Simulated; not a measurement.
According to PBE in a plane-wave PAW code, AlNi in the CsCl type structure (Pm-3m) relaxes to a = 2.893 Å. Its formation energy from the elements is -0.65 eV/atom, with no fitted shifts.

Electronic character: metallic (no gap).

An equation-of-state fit gives a bulk modulus of 159 GPa. The relaxed-ion elastic constants in GPa are C11 = 205, C12 = 136, C44 = 117. The elastic constants imply a Debye temperature near 506 K. The phonon dispersion is stable (no imaginary branch). The highest mode at Γ lies at 289 cm^-1. Bader charges are Al +1.67, Ni -1.67 e.

Measured, for comparison: a (Å) 2.882 [static lattice; 0 K; as given in H. Levämäki, M. P. J. Punkkinen, K. Kokko et al., Physical Review B (2014), arXiv:1402.3671] against 2.893; B₀ (GPa) 156 [room temperature; as given in arXiv:1910.09660] against 159; ΔH_f (eV/atom) -0.64 [room temperature; 298 K; as given in Amanda Wang, Ryan Kingsbury, Matthew McDermott et al., Scientific Reports (2021), doi:10.1038/s41598-021-94550-5] against -0.65. The calculation is for a static lattice.

The PBE relaxation kept the symmetry of its start. The run is not spin-polarised. As this level gives no gap, shear constants depend on the k-mesh and smearing (Fermi–Dirac, 0.1 eV here). As this level gives no gap, phonon frequencies hold no LO–TO term and depend on the k-mesh and smearing (Fermi–Dirac, 0.1 eV here). The references are the lowest solids computed at this level, not always the standard phases.

Potentials: the later of the program's two PAW sets.
